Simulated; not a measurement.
# AlBH (doublet): correlated methods under varied settings at distance B1–H3 = 1.196 Å, part 2 of 2

Gaussian basis; the settings change from run to run.

### Step 5. CCSDT on ROHF/6-31G

in.yaml reads:

```yaml
crystal:
  periodic: [false, false, false]
  atoms:
    - {symbol: B, position_ang: [0.000000, -0.091982, 0.314337]}
    - {symbol: Al, position_ang: [0.000000, -0.033351, -1.805038]}
    - {symbol: H, position_ang: [0.000000, 0.125333, 1.490702]}
basis:
  gaussian: {orbitals: 6-31G}
magnetization: {spin_polarized: false, initial_magnetization: 1}
hamiltonian: {pseudopotentials: {relativity: none}}
correlation: {method: ccsdt, electrons: all, diis_vectors: 12}
output: {forces: true}
```

Run with:

```bash
$ dft run in.yaml --threads 1 --pin off --events-out ev --progress --plain --max-ram 2393MiB
```

Standard output:

```text
Functional definition: HF
  name "HF"
  cite "Fock, Z. Phys. 61, 126 (1930) doi:10.1007/BF01340294"
  parent pbe
  exchange = exact_x
  correlation = 0
491 factors; integrals over basis functions are off by at most 1.5e-7 eV
mean field evaluation 1: about -7265.5175 eV, gradient 7.8e0 eV
mean field evaluation 2: about -7265.5180 eV, gradient 7.8e0 eV
mean field evaluation 4: about -7266.1336 eV, gradient 1.0e0 eV
mean field evaluation 8: about -7266.1656 eV, gradient 1.6e-3 eV
mean field evaluation 16: about -7266.1667 eV, gradient 5.3e-2 eV
mean field evaluation 32: about -7265.5176 eV, gradient 7.8e0 eV
mean field evaluation 64: about -7266.1609 eV, gradient 5.2e-1 eV
mean field evaluation 96: about -7266.1794 eV, gradient 4.9e-3 eV
mean field evaluation 128: about -7266.1699 eV, gradient 6.7e-1 eV
mean field evaluation 160: about -7261.7290 eV, gradient 5.6e-2 eV
mean field evaluation 192: about -7262.3020 eV, gradient 1.3e-2 eV
mean field evaluation 224: about -7260.9994 eV, gradient 1.0e1 eV
mean field evaluation 256: about -7264.4347 eV, gradient 5.4e-3 eV
mean field evaluation 288: about -7262.3401 eV, gradient 2.9e0 eV
mean field evaluation 320: about -7263.3739 eV, gradient 1.2e1 eV
mean field evaluation 352: about -7262.3765 eV, gradient 1.6e-1 eV
mean field evaluation 384: about -7266.1651 eV, gradient 2.4e-2 eV
mean field -7266.17940335 eV, -267.0271678799 hartree, gradient 7.8e-7 eV, S^2 0.750000; 11 other end points of the search recorded, 0 dependent functions left out
mean field evaluation 416: about -7266.3066 eV, gradient 7.2e-2 eV
mean field evaluation 448: about -7266.3099 eV, gradient 5.3e-2 eV
mean field evaluation 480: about -7266.3101 eV, gradient 7.2e-2 eV
mean field evaluation 512: about -7266.3098 eV, gradient 3.5e-2 eV
mean field evaluation 544: about -7266.2655 eV, gradient 1.2e-1 eV
mean field evaluation 576: about -7266.2930 eV, gradient 1.8e-1 eV
mean field evaluation 608: about -7266.3101 eV, gradient 3.7e-2 eV
determinant -7266.17940335 eV, -267.0271678799 hartree, with singles and doubles -7268.71809977 eV, -267.1204632524 hartree
determinant -7266.16555316 eV, -267.0266588949 hartree, with singles and doubles -7268.71999608 eV, -267.1205329406 hartree
determinant -7264.45299532 eV, -266.9637235549 hartree, with singles and doubles -7267.49938637 eV, -267.0756763610 hartree
determinant -7264.43468827 eV, -266.9630507833 hartree, with singles and doubles -7267.49540968 eV, -267.0755302204 hartree
determinant -7266.17940335 eV, -267.0271678799 hartree, with singles and doubles -7268.71940258 eV, -267.1205111299 hartree
determinant -7266.16555316 eV, -267.0266588949 hartree, with singles and doubles -7268.72041446 eV, -267.1205483158 hartree
reference -7266.16555316 eV, -267.0266588949 hartree; 10, 9 occupied and 14, 15 virtual orbitals, 491 factors
second order -1.78611615 eV of doubles, -0.01907602 eV of singles
cycle   1  -2.26210431 eV  change   -4.6e-1 eV  update   7.9e-2
cycle   2  -2.59734609 eV  change   -3.4e-1 eV  update   4.1e-2
cycle   3  -2.61421151 eV  change   -1.7e-2 eV  update   1.5e-2
cycle   4  -2.62553800 eV  change   -1.1e-2 eV  update   9.9e-3
cycle   5  -2.63342877 eV  change   -7.9e-3 eV  update   6.6e-3
cycle   6  -2.63450903 eV  change   -1.1e-3 eV  update   4.4e-3
cycle   7  -2.63469783 eV  change   -1.9e-4 eV  update   2.8e-3
cycle   8  -2.63671060 eV  change   -2.0e-3 eV  update   1.7e-3
cycle   9  -2.63653792 eV  change    1.7e-4 eV  update   9.2e-4
cycle  10  -2.63629494 eV  change    2.4e-4 eV  update   5.5e-4
cycle  11  -2.63659220 eV  change   -3.0e-4 eV  update   3.9e-4
cycle  12  -2.63669229 eV  change   -1.0e-4 eV  update   2.6e-4
cycle  13  -2.63652408 eV  change    1.7e-4 eV  update   1.6e-4
cycle  14  -2.63653932 eV  change   -1.5e-5 eV  update   1.1e-4
cycle  15  -2.63652666 eV  change    1.3e-5 eV  update   8.2e-5
cycle  16  -2.63658225 eV  change   -5.6e-5 eV  update   6.4e-5
cycle  17  -2.63656172 eV  change    2.1e-5 eV  update   4.9e-5
cycle  18  -2.63654675 eV  change    1.5e-5 eV  update   3.2e-5
cycle  19  -2.63655340 eV  change   -6.7e-6 eV  update   2.6e-5
cycle  20  -2.63655811 eV  change   -4.7e-6 eV  update   2.4e-5
cycle  21  -2.63656191 eV  change   -3.8e-6 eV  update   2.3e-5
cycle  22  -2.63655765 eV  change    4.3e-6 eV  update   2.3e-5
cycle  23  -2.63654834 eV  change    9.3e-6 eV  update   2.2e-5
cycle  24  -2.63654852 eV  change   -1.8e-7 eV  update   2.1e-5
cycle  25  -2.63655910 eV  change   -1.1e-5 eV  update   1.8e-5
cycle  26  -2.63656099 eV  change   -1.9e-6 eV  update   1.2e-5
cycle  27  -2.63655507 eV  change    5.9e-6 eV  update   8.1e-6
cycle  28  -2.63655367 eV  change    1.4e-6 eV  update   5.2e-6
cycle  29  -2.63655480 eV  change   -1.1e-6 eV  update   3.3e-6
cycle  30  -2.63655643 eV  change   -1.6e-6 eV  update   2.2e-6
cycle  31  -2.63655650 eV  change   -6.5e-8 eV  update   1.2e-6
the calculation of the forces begins
Total energy: -7268.80210966 eV, -267.1235505590 hartree
Atom 0 at     0.000000    -0.091982     0.314337 Å, force     0.000000    -0.170407     0.653734 eV/Å
Atom 1 at     0.000000    -0.033351    -1.805038 Å, force    -0.000000     0.055651    -1.002732 eV/Å
Atom 2 at     0.000000     0.125333     1.490702 Å, force    -0.000000     0.114757     0.348998 eV/Å
Dipole moment:    -0.000000    -0.065011     0.216991 e Å
```

Wall time 2.4 min (1 thread of Arm Neoverse N1, shared host); peak memory 0.65 GiB.

From the report: correlation -2.6366 eV; T1 0.019; largest double amplitude 0.12.

### Step 6. All runs side by side

Where basis and cores are those of an earlier FCI/6-31G run (-7268.6823 eV), and the state is the same kind, the miss against it is given.

| level | correlated | functions | energy (eV) | from FCI (meV) | time |
| --- | --- | --- | --- | --- | --- |
| CCSDT on UHF/def2-SVP (beside a point charge) | valence | 37 | -7268.3837 |  | 26 s |
| CCSD(T) on ROHF/aug-cc-pVDZ | valence | 59 | -7271.1674 |  | 22 s |
| CCSDT(Q)/B/6-31G (on r2SCAN orbitals) | valence | 24 | -7268.6405 | 41.9 | 31 s |
| CCSDT on ROHF/6-31G | all | 24 | -7268.8021 |  | 2.4 min |

### Step 7. What came out

This closing draws on all 2 parts.

| quantity | value |
| --- | --- |
| runs | 4 |
| quickest | CCSD(T) on ROHF/aug-cc-pVDZ, 22 s |
| slowest | CCSDT on ROHF/6-31G, 2.4 min |

What this shows: Total energies in different bases, with other cores or another treatment of relativity can't be set against each other. CCSDT on ROHF/6-31G took 6 times as long as CCSD(T) on ROHF/aug-cc-pVDZ; the jobs differ in more than the method. Cores frozen from Kohn-Sham orbitals shift the total energy.
